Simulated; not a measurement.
**H2SO (triplet): one geometry, many settings at distance O1–H3 along a hydrogen transfer = 0.892 Å**

Aim: run H2SO (triplet) at one geometry under a spread of methods and options, and see what each costs and gives.

Method: the settings change from run to run; program: unnamed code, Gaussian basis.

13 further runs of the same task are left out: 12 that didn't finish, 1 set aside as unsound or not needed.

**1. What is computed**

The geometry derives from fragments relaxed apart (PBE0/def2-TZVP) and kept rigid, so it is no stationary point. A hydrogen atom is moved between rigid fragments.

4 atoms, charge 0, spin multiplicity 3.

Atoms are counted from 1 here; the program's logs count them from 0.

Bond lengths: O1–H2 0.960 Å, O1–H3 0.892 Å. Angles: H2–O1–H3 105.1°.

**2. MP2 on UHF/cc-pVDZ**

in.yaml reads:

```yaml
crystal:
  periodic: [false, false, false]
  atoms:
    - {symbol: O, position_ang: [-0.914673, -0.231644, 0.000000]}
    - {symbol: H, position_ang: [-1.163982, 0.694932, 0.000000]}
    - {symbol: H, position_ang: [-0.022673, -0.231644, 0.000000]}
    - {symbol: S, position_ang: [2.101327, -0.231644, 0.000000]}
basis:
  gaussian: {orbitals: cc-pVDZ}
magnetization: {spin_polarized: true, initial_magnetization: 2}
correlation: {method: mp2, electrons: outside_noble_gas}
output: {forces: true}
```

Run with:

```bash
dft run in.yaml --threads 1 --pin off --events-out ev --progress --plain --max-ram 2393MiB
```

Log:

```text
Functional definition: HF
  name "HF"
  cite "Fock, Z. Phys. 61, 126 (1930) doi:10.1007/BF01340294"
  parent pbe
  exchange = exact_x
  correlation = 0
407 factors; integrals over basis functions are off by at most 1.6e-3 eV
mean field evaluation 1: about -12882.6242 eV, gradient 2.4e1 eV
mean field evaluation 2: about -12882.6479 eV, gradient 2.4e1 eV
mean field evaluation 4: about -12884.9114 eV, gradient 1.7e0 eV
mean field evaluation 8: about -12884.9412 eV, gradient 2.3e-1 eV
mean field evaluation 16: about -12884.9444 eV, gradient 2.2e-6 eV
mean field evaluation 32: about -12884.9444 eV, gradient 9.5e-3 eV
mean field evaluation 64: about -12884.9432 eV, gradient 3.7e-2 eV
mean field evaluation 96: about -12884.8988 eV, gradient 1.4e-1 eV
mean field evaluation 128: about -12884.9375 eV, gradient 1.7e-1 eV
mean field -12884.94444883 eV, -473.5129747656 hartree, gradient 2.2e-6 eV, S^2 2.008348; 11 other end points of the search recorded, 0 dependent functions left out
6 core orbitals not correlated: weight in the atoms' cores, before any rotation towards them, 1.000 or more for the frozen orbitals, at most 0.000 for the correlated occupied ones
reference -12884.94444883 eV, -473.5129747656 hartree; 8, 6 occupied and 28, 30 virtual orbitals, 407 factors
second order -7.79388033 eV of doubles, -0.00000000 eV of singles
the calculation of the forces begins
Total energy: -12892.73832917 eV, -473.7993945849 hartree
Atom 0 at    -0.914673    -0.231644     0.000000 Å, force    -5.462160    -0.297105     0.000000 eV/Å
Atom 1 at    -1.163982     0.694932     0.000000 Å, force     0.070841     0.147403     0.000000 eV/Å
Atom 2 at    -0.022673    -0.231644     0.000000 Å, force     4.585107     0.164366    -0.000000 eV/Å
Atom 3 at     2.101327    -0.231644     0.000000 Å, force     0.806212    -0.014664     0.000000 eV/Å
Dipole moment:     0.332799     0.314470    -0.000000 e Å
```

It took 1.4 s on 1 thread of Arm Neoverse V2, shared host.

From the report: ⟨S²⟩ of the determinant 2.008 (pure triplet: 2.00).

**3. CCSD(T)/6-31++G****

in.yaml, as its differences from that of step 2:

```diff
@@ -8,5 +8,5 @@
 basis:
-  gaussian: {orbitals: cc-pVDZ}
-magnetization: {spin_polarized: true, initial_magnetization: 2}
-correlation: {method: mp2, electrons: outside_noble_gas}
-output: {forces: true}
+  gaussian: {orbitals: "6-31++G**"}
+magnetization: {spin_polarized: false, initial_magnetization: 2}
+hamiltonian: {xc: {name: B3LYP}, pseudopotentials: {relativity: none}}
+correlation: {method: ccsd_t, electrons: outside_noble_gas}
```

Launched as before.

Log, shortened:

```text
Functional definition: B3LYP
  name "B3LYP"
  cite "Stephens, Devlin, Chabalowski & Frisch, J. Phys. Chem. 98, 11623 (1994) doi:10.1021/j100096a001"
  cite "Becke, Phys. Rev. A 38, 3098 (1988) doi:10.1103/PhysRevA.38.3098"
  cite "Lee, Yang & Parr, Phys. Rev. B 37, 785 (1988) doi:10.1103/PhysRevB.37.785"
  cite "Vosko, Wilk & Nusair, Can. J. Phys. 58, 1200 (1980) doi:10.1139/p80-159"
[...]
471 factors; integrals over basis functions are off by at most 1.1e-3 eV
[...]
mean field -12912.63323963 eV, -474.5305190591 hartree, gradient 2.7e-6 eV, S^2 2.000000; 6 other end points of the search recorded, 0 dependent functions left out
[...]
6 core orbitals not correlated: weight in the atoms' cores, before any rotation towards them, 1.000 or more for the frozen orbitals, at most 0.000 for the correlated occupied ones
reference -12884.07143925 eV, -473.4808922553 hartree; 8, 6 occupied and 40, 42 virtual orbitals, 471 factors
second order -7.96153538 eV of doubles, -0.26982571 eV of singles
cycle   1  -8.47333286 eV  change   -2.4e-1 eV  update   6.4e-2
[...]
cycle  16  -8.72217464 eV  change    3.9e-6 eV  update   7.7e-6
perturbative correction -0.15911523 eV, -0.0058473768 hartree
Total energy: -12892.95272912 eV, -473.8072736381 hartree
```

It took 9 s on 1 thread of Arm Neoverse V2, shared host.

From the report: correlation -8.8813 eV; T1 0.017; largest double amplitude 0.04. The orbitals are Kohn-Sham ones, so correlation energy and T1 don't compare with those on Hartree-Fock orbitals.

**4. BCCD/def2-SVP**

in.yaml, as its differences from that of step 3:

```diff
@@ -8,5 +8,5 @@
 basis:
-  gaussian: {orbitals: "6-31++G**"}
+  gaussian: {orbitals: def2-SVP}
 magnetization: {spin_polarized: false, initial_magnetization: 2}
-hamiltonian: {xc: {name: B3LYP}, pseudopotentials: {relativity: none}}
-correlation: {method: ccsd_t, electrons: outside_noble_gas}
+hamiltonian: {xc: {name: B3LYP}}
+correlation: {method: bccd, electrons: valence}
```

Same command.

Log, shortened:

```text
Functional definition: B3LYP
  name "B3LYP"
  cite "Stephens, Devlin, Chabalowski & Frisch, J. Phys. Chem. 98, 11623 (1994) doi:10.1021/j100096a001"
  cite "Becke, Phys. Rev. A 38, 3098 (1988) doi:10.1103/PhysRevA.38.3098"
  cite "Lee, Yang & Parr, Phys. Rev. B 37, 785 (1988) doi:10.1103/PhysRevB.37.785"
  cite "Vosko, Wilk & Nusair, Can. J. Phys. 58, 1200 (1980) doi:10.1139/p80-159"
[...]
391 factors; integrals over basis functions are off by at most 1.4e-3 eV
[...]
mean field -12907.59284415 eV, -474.3452879418 hartree, gradient 9.0e-6 eV, S^2 2.000000; 6 other end points of the search recorded, 0 dependent functions left out
[...]
6 core orbitals not correlated: weight in the atoms' cores, before any rotation towards them, 1.000 or more for the frozen orbitals, at most 0.000 for the correlated occupied ones
reference -12879.24678243 eV, -473.3035893874 hartree; 8, 6 occupied and 28, 30 virtual orbitals, 391 factors
second order -7.95989879 eV of doubles, -0.25343372 eV of singles
cycle   1  -8.59846661 eV  change   -3.9e-1 eV  update   5.4e-2
[...]
cycle  16  -8.81468707 eV  change   -2.7e-6 eV  update   5.5e-6
Total energy: -12888.06146950 eV, -473.6275231623 hartree
```

Run time: 5 s. Hardware: 1 thread of Arm Neoverse V2, shared host.

From the report: correlation -8.8147 eV; largest double amplitude 0.05.

**5. CISD/6-31++G****

in.yaml, as its differences from that of step 4:

```diff
@@ -8,5 +8,4 @@
 basis:
-  gaussian: {orbitals: def2-SVP}
+  gaussian: {orbitals: "6-31++G**"}
 magnetization: {spin_polarized: false, initial_magnetization: 2}
-hamiltonian: {xc: {name: B3LYP}}
-correlation: {method: bccd, electrons: valence}
+correlation: {active_space: {ras: {orbitals: [6, 2, 40], electrons: 14, max_holes: 2, max_particles: 2}, fixed_orbitals: true}}
```

Same command.

Log, shortened:

```text
Functional definition: HF
  name "HF"
  cite "Fock, Z. Phys. 61, 126 (1930) doi:10.1007/BF01340294"
  parent pbe
[...]
471 factors; integrals over basis functions are off by at most 1.1e-3 eV
[...]
mean field -12884.39287007 eV, -473.4927046200 hartree, gradient 7.7e-6 eV, S^2 2.000000; 12 other end points of the search recorded, 0 dependent functions left out
reference -12884.39287007 eV, -473.4927046200 hartree; 14, 12 occupied and 40, 42 virtual orbitals, 471 factors
state -12892.25536072 eV, -473.7816458218 hartree
Total energy: -12892.25536072 eV, -473.7816458218 hartree
```

Wall time 8.5 s (1 thread of Arm Neoverse V2, shared host).

From the report: 253,584 determinants.

**6. BCCD on ROHF/cc-pVDZ**

in.yaml, as its differences from that of step 5:

```diff
@@ -8,4 +8,5 @@
 basis:
-  gaussian: {orbitals: "6-31++G**"}
+  gaussian: {orbitals: cc-pVDZ}
 magnetization: {spin_polarized: false, initial_magnetization: 2}
-correlation: {active_space: {ras: {orbitals: [6, 2, 40], electrons: 14, max_holes: 2, max_particles: 2}, fixed_orbitals: true}}
+correlation: {method: bccd, electrons: valence}
+accuracy: high
```

The command is unchanged.

Log, shortened:

```text
Functional definition: HF
  name "HF"
  cite "Fock, Z. Phys. 61, 126 (1930) doi:10.1007/BF01340294"
  parent pbe
[...]
802 factors; integrals over basis functions are off by at most 4.1e-9 eV
[...]
mean field -12884.82667613 eV, -473.5086466985 hartree, gradient 2.0e-8 eV, S^2 2.000000; 15 other end points of the search recorded, 0 dependent functions left out
[...]
determinant -12884.82667613 eV, -473.5086466985 hartree, with singles and doubles -12893.49380762 eV, -473.8271579059 hartree
determinant -12884.73090614 eV, -473.5051272165 hartree, with singles and doubles -12893.41071207 eV, -473.8241042008 hartree
determinant -12884.71586764 eV, -473.5045745615 hartree, with singles and doubles -12893.39275520 eV, -473.8234442981 hartree
determinant -12884.82667613 eV, -473.5086466985 hartree, with singles and doubles -12893.49377614 eV, -473.8271567491 hartree
determinant -12884.73090614 eV, -473.5051272165 hartree, with singles and doubles -12893.41039190 eV, -473.8240924348 hartree
determinant -12884.71586764 eV, -473.5045745615 hartree, with singles and doubles -12893.39258569 eV, -473.8234380688 hartree
6 core orbitals not correlated: weight in the atoms' cores, before any rotation towards them, 1.000 or more for the frozen orbitals, at most 0.000 for the correlated occupied ones
reference -12884.82667613 eV, -473.5086466985 hartree; 8, 6 occupied and 28, 30 virtual orbitals, 802 factors
second order -7.85531749 eV of doubles, -0.07885134 eV of singles
cycle   1  -8.66540629 eV  change    1.7e-3 eV  update   2.0e-3
[...]
cycle  21  -8.66494600 eV  change   1.7e-10 eV  update  9.6e-10
Total energy: -12893.49162213 eV, -473.8270775907 hartree
```

Run time: 7.5 s. Hardware: 1 thread of Arm Neoverse V2, shared host.

From the report: correlation -8.6649 eV; largest double amplitude 0.05.

**7. BCCD on UHF/cc-pVDZ**

in.yaml, as its differences from that of step 6:

```diff
@@ -9,4 +9,4 @@
   gaussian: {orbitals: cc-pVDZ}
-magnetization: {spin_polarized: false, initial_magnetization: 2}
+magnetization: {spin_polarized: true, initial_magnetization: 2}
 correlation: {method: bccd, electrons: valence}
-accuracy: high
+output: {forces: true}
```

Launched as before.

Log, shortened:

```text
Functional definition: HF
  name "HF"
  cite "Fock, Z. Phys. 61, 126 (1930) doi:10.1007/BF01340294"
  parent pbe
[...]
407 factors; integrals over basis functions are off by at most 1.6e-3 eV
[...]
mean field -12884.94444883 eV, -473.5129747656 hartree, gradient 2.2e-6 eV, S^2 2.008348; 13 other end points of the search recorded, 0 dependent functions left out
determinant -12884.94444883 eV, -473.5129747656 hartree, with singles and doubles -12893.49686631 eV, -473.8272703107 hartree
determinant -12884.84132432 eV, -473.5091850098 hartree, with singles and doubles -12893.41348376 eV, -473.8242060588 hartree
determinant -12884.82620763 eV, -473.5086294814 hartree, with singles and doubles -12893.39548533 eV, -473.8235446286 hartree
determinant -12884.94444883 eV, -473.5129747656 hartree, with singles and doubles -12893.49688404 eV, -473.8272709625 hartree
[...]
6 core orbitals not correlated: weight in the atoms' cores, before any rotation towards them, 1.000 or more for the frozen orbitals, at most 0.000 for the correlated occupied ones
reference -12884.94444883 eV, -473.5129747656 hartree; 8, 6 occupied and 28, 30 virtual orbitals, 407 factors
second order -7.79388033 eV of doubles, -0.00000000 eV of singles
cycle   1  -8.54744382 eV  change    5.0e-3 eV  update   2.0e-3
[...]
cycle  17  -8.54740270 eV  change   -9.3e-8 eV  update   4.4e-8
[...]
Total energy: -12893.49185153 eV, -473.8270860211 hartree
Atom 0 at    -0.914673    -0.231644     0.000000 Å, force    -5.395742    -0.296595     0.000000 eV/Å
Atom 1 at    -1.163982     0.694932     0.000000 Å, force     0.051571     0.162013    -0.000000 eV/Å
Atom 2 at    -0.022673    -0.231644     0.000000 Å, force     4.501496     0.149588    -0.000000 eV/Å
Atom 3 at     2.101327    -0.231644     0.000000 Å, force     0.842675    -0.015006     0.000000 eV/Å
Dipole moment:     0.330430     0.311854    -0.000000 e Å
```

Wall time 7.5 s (1 thread of Arm Neoverse V2, shared host).

From the report: ⟨S²⟩ of the determinant 2.008 (pure triplet: 2.00); correlation -8.5474 eV; largest double amplitude 0.05.

**8. CCSD/def2-mTZVP**

in.yaml, as its differences from that of step 7:

```diff
@@ -8,5 +8,7 @@
 basis:
-  gaussian: {orbitals: cc-pVDZ}
-magnetization: {spin_polarized: true, initial_magnetization: 2}
-correlation: {method: bccd, electrons: valence}
-output: {forces: true}
+  gaussian: {orbitals: def2-mTZVP}
+magnetization: {spin_polarized: false, initial_magnetization: 2}
+hamiltonian: {xc: {name: PBE}}
+correlation: {method: ccsd, electrons: valence}
+accuracy: high
+scf: {omitted_lower_state_checks: [cluster_reference]}
```

Same command.

Log, shortened:

```text
Functional definition: PBE
  name "PBE"
  cite "Perdew, Burke & Ernzerhof, Phys. Rev. Lett. 77, 3865 (1996) doi:10.1103/PhysRevLett.77.3865"
  parent pbe
[...]
859 factors; integrals over basis functions are off by at most 4.0e-9 eV
[...]
mean field -12906.27953080 eV, -474.2970245664 hartree, gradient 2.2e-8 eV, S^2 2.000000; 11 other end points of the search recorded, 0 dependent functions left out
6 core orbitals not correlated: weight in the atoms' cores, before any rotation towards them, 1.000 or more for the frozen orbitals, at most 0.000 for the correlated occupied ones
reference -12884.77804405 eV, -473.5068595027 hartree; 8, 6 occupied and 38, 40 virtual orbitals, 859 factors
second order -8.59456935 eV of doubles, -0.55184786 eV of singles
cycle   1  -9.09188533 eV  change    4.7e-2 eV  update   8.6e-2
[...]
cycle  28  -9.49633023 eV  change   7.1e-11 eV  update   1.0e-9
Total energy: -12894.27437428 eV, -473.8558432018 hartree
Checks for a lower state left out: cluster_reference
```

Wall time 20 s (1 thread of Arm Neoverse V2, shared host).

From the report: correlation -9.4963 eV; T1 0.042; largest double amplitude 0.04. The orbitals are Kohn-Sham ones, so correlation energy and T1 don't compare with those on Hartree-Fock orbitals.

**9. All runs side by side**

Where basis and cores are those of an earlier UCCSDT(Q)/cc-pVDZ run (-12893.6457 eV), and the state is the same kind, the miss against it is given.

```csv
level,correlated,functions,energy (eV),from UCCSDT(Q) (meV),time
MP2 on UHF/cc-pVDZ,outside noble gas,42,-12892.7383,907.4,1.4 s
CCSD(T)/6-31++G** (on B3LYP orbitals),outside noble gas,54,-12892.9527,,9 s
BCCD/def2-SVP (on B3LYP orbitals),valence,42,-12888.0615,,5 s
CISD/6-31++G**,valence,54,-12892.2554,,8.5 s
BCCD on ROHF/cc-pVDZ,valence,42,-12893.4916,154.1,7.5 s
BCCD on UHF/cc-pVDZ,valence,42,-12893.4919,153.9,7.5 s
CCSD/def2-mTZVP (on PBE orbitals),valence,52,-12894.2744,,20 s
```

**10. Outcome**

| quantity | value |
| --- | --- |
| runs | 7 |
| quickest | MP2 on UHF/cc-pVDZ, 1.4 s |
| slowest | CCSD/def2-mTZVP (on PBE orbitals), 20 s |

What this shows: Total energies in different bases, with other cores or another treatment of relativity can't be set against each other. CCSD/def2-mTZVP (on PBE orbitals) took 14 times as long as MP2 on UHF/cc-pVDZ; the jobs differ in more than the method. Among the correlated runs with a miss given, it spans +154 to +907 meV.
